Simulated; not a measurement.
System: rock-salt RbF. Method: PBE-D3(BJ) (plane waves, PAW).

Numerical settings: plane-wave cutoff 520 eV, 10×10×10 k mesh, Fermi–Dirac smearing 0.01 eV, scalar-relativistic PAW data made under PBE.

Pressure at four volumes; x = ln(V/22.795 Å³). One pressure is withheld.

```
V (Å³/atom)        x  P (GPa)
-----------  -------  -------
21.428       -0.0618        ?
21.883       -0.0408    1.233
22.795        0.0000   -0.002
24.163        0.0583   -1.380
```

Problem. Pass a parabola P(x) through the three rows shown, estimate the bulk modulus and its pressure derivative near zero pressure, and predict the withheld pressure.

Solution. Slopes between the rows: (-0.002 − (1.233))/(0.0000 − (-0.0408)) = -30.27 and (-1.380 − (-0.002))/(0.0583 − (0.0000)) = -23.64 GPa. Their difference over the span 0.0991 is c = 6.63/0.0991 = 66.9 GPa, so P(x) = 1.233 + (-30.27)(x − (-0.0408)) + 66.9 (x − (-0.0408))(x − (0.0000)). At the middle row B = −dP/dx = −[-30.27 + 66.9 × 0.0408] = 27.5 GPa, and B′ = dB/dP = 2c/B = 4.9. At x = -0.0618 the parabola gives 1.955 GPa; the run gives 1.972 GPa. The Birch–Murnaghan fit to the energies at all volumes has B0 = 27.3 GPa and B′ = 5.0.

Measured, for comparison: bulk modulus 30.1 GPa (4 K, zero-point motion not removed; as tabulated in Doll and Stoll (1998), arXiv:cond-mat/9801031). Computed (rounded) less measured: bulk modulus -9 %.
